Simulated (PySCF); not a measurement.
**wB97X/def2-TZVPP run of [NH4]+ (SMILES [NH4+])**

Aim: the vertical singlet–triplet gap of [NH4]+ at wB97X/def2-TZVPP, from 2 runs. Input form: a Python script.

Program for the calculation: PySCF 2.14.0.

3 further runs of the same task are left out: 1 that didn't finish, 2 set aside as unsound or not needed.

**What is known from experiment.**

The rotational data for the gas-phase ion belong to the deuterated isotopologue $\mathrm{NH_3D^+}$, a prolate symmetric top. Its ground-state constant is $B_0 = 131412.1315 \pm 0.013$ MHz ($1\sigma$), from millimetre-wave action spectroscopy of ions in a 4 K trap, fitted together with earlier ro-vibrational data [2]. The $J_K = 1_0$–$0_0$ frequency, equal to $2B_0 - 4D_J$, is $262817 \pm 6$ MHz ($3\sigma$), derived from infrared laser spectra, in a discharge, of the isotopologue's $\nu_4$ band, which is an N–H stretch and not the bend that carries this label in $\mathrm{NH_4^+}$ [1]. Zero-point motion places $B_0$ slightly below the equilibrium constant.

The vibrational values come from infrared spectra of ions in ices. The $\nu_4$ bend lies near 1450 cm$^{-1}$ in unphotolysed HNCO/NH$_3$ ice warmed to 120 K [4], near 1475 cm$^{-1}$ in photolysed H$_2$O/CO$_2$/NH$_3$/O$_2$ ices at 160 K [4], and near 1490 cm$^{-1}$ in ion-irradiated H$_2$O:NH$_3$:CO ice at 13 K [3]. Differences in matrix, counterion and temperature may explain the spread. A broad feature at 3000 cm$^{-1}$ in the HNCO/NH$_3$ ice is assigned to $\nu_1$, following earlier literature, and blends with overtones and combinations [4]. That stretch is infrared-inactive in the free tetrahedral ion, so the feature is a doubtful measure of its frequency.

Sources

[1] "Improved determination of the 1(0)-0(0) rotational frequency of NH3D+ from the high resolution spectrum of the v4 infrared band" (2013, arXiv:1306.3792)
[2] "Laboratory rotational ground state transitions of NH$_3$D$^+$ and CF$^+$" (2016, arXiv:1607.02369)
[3] "Radiolysis of ammonia-containing ices by energetic, heavy and highly charged ions inside dense astrophysical environments" (2009, arXiv:0910.3595)
[4] "Origin of the 6.85 micron band near young stellar objects: The ammonium ion (NH4+) revisited" (2002, arXiv:astro-ph/0212230)

The runs below aren't set against these values.

## 1. The structure to begin with

The species is [NH4]+ (5 atoms), meant as a singlet with charge +1. SMILES: `[NH4+]`. Geometry: relaxed at PBE0-D4/def2-TZVP.

Bond lengths: N1–H2 1.024 Å, N1–H3 1.024 Å, N1–H4 1.024 Å, N1–H5 1.024 Å. Angles: H2–N1–H3 109.5°, H2–N1–H4 109.5°, H2–N1–H5 109.5°, H3–N1–H4 109.5°, H3–N1–H5 109.5°, H4–N1–H5 109.5°.

## 2. A single-point energy at wB97X/def2-TZVPP

File run.py:

```python
from pyscf import gto, dft

molecule = gto.M(
    atom='''
N      0.000010     0.000010     0.000000
H      0.453330    -0.447860     0.801010
H     -0.972430     0.216180     0.235210
H      0.023940    -0.633460    -0.803650
H      0.495160     0.865130    -0.232580
''',
    verbose=3,
    max_memory=1860,
    basis='def2-tzvpp',
    charge=1,
)

mf = dft.RKS(molecule, xc='wb97x')
mf.conv_tol = 1e-10
mf.grids.level = 5
mf.kernel()
if not mf.converged:
    mf = mf.newton().run(mf.mo_coeff, mf.mo_occ)

etot = mf.e_tot
print('E = %.10f Eh' % etot)
```

Run with:

```
OMP_NUM_THREADS=1 python run.py
```

What it wrote:

```text
converged SCF energy = -56.9086972964188
E = -56.9086972964 Eh
```

It took 13 s on 1 thread of Arm Neoverse N1, shared host; peak memory 0.4 GiB.

## 3. The triplet, same level

File input.py:

```python
from pyscf import gto, dft

mol = gto.M(
    atom='''
N      0.000010     0.000010     0.000000
H      0.453330    -0.447860     0.801010
H     -0.972430     0.216180     0.235210
H      0.023940    -0.633460    -0.803650
H      0.495160     0.865130    -0.232580
''',
    verbose=4,
    spin=2,
    basis='def2-tzvpp',
    charge=1,
    max_memory=1860,
)

mf = dft.UKS(mol)
mf.xc = 'wb97x'
mf.grids.level = 5
mf.conv_tol = 1e-10
mf.kernel()
if not mf.converged:
    mf = mf.newton().run(mf.mo_coeff, mf.mo_occ)

energy = mf.e_tot
print('Final energy', energy)
```

Run with:

```
OMP_NUM_THREADS=1 python input.py
```

What it wrote:

```text
PySCF version 2.14.0

[... 52 lines left out ...]
[... the frontier-level lines of each cycle are left out ...]
[... 25 lines left out ...]
[... 29 lines left out ...]
[... 29 lines left out ...]
[... 29 lines left out ...]
[... 29 lines left out ...]
[... 29 lines left out ...]
[... 29 lines left out ...]
[... 5 lines left out ...]

cycle= 36 E= -56.3572579293436  delta_E= 5.76e-10  |g|= 2.03e-05  |ddm|= 0.000727


cycle= 37 E= -56.3572579299677  delta_E= -6.24e-10  |g|= 9.14e-06  |ddm|= 0.000382


cycle= 38 E= -56.3572579299179  delta_E= 4.98e-11  |g|= 3.17e-06  |ddm|= 0.000244


Extra cycle  E= -56.3572579299609  delta_E= -4.29e-11  |g|= 2.56e-06  |ddm|= 3.85e-05
converged SCF energy = -56.3572579299609  <S^2> = 2.003113  2S+1 = 3.0020746
Final energy -56.35725792996085
```

Wall time 77 s (1 thread of Arm Neoverse N1, shared host); peak memory 0.42 GiB.

## 4. Outcome

Level: wB97X/def2-TZVPP.

```
                                        quantity         value
                           singlet: total energy  -56.90870 Eh
                            singlet: HOMO energy     -25.40 eV
                            singlet: LUMO energy      -3.56 eV
                          singlet: HOMO–LUMO gap      21.84 eV
                           triplet: total energy  -56.35726 Eh
     triplet: HOMO energy (highest over α and β)     -11.43 eV
                                   triplet: ⟨S²⟩         2.003
vertical energy of the triplet above the singlet     15.005 eV
```

What this shows: At this shape the triplet lies 15.01 eV (1448 kJ/mol) above the singlet. Mulliken charges (singlet) run from +0.10 on N1 to +0.23 on H5; they depend strongly on the basis.
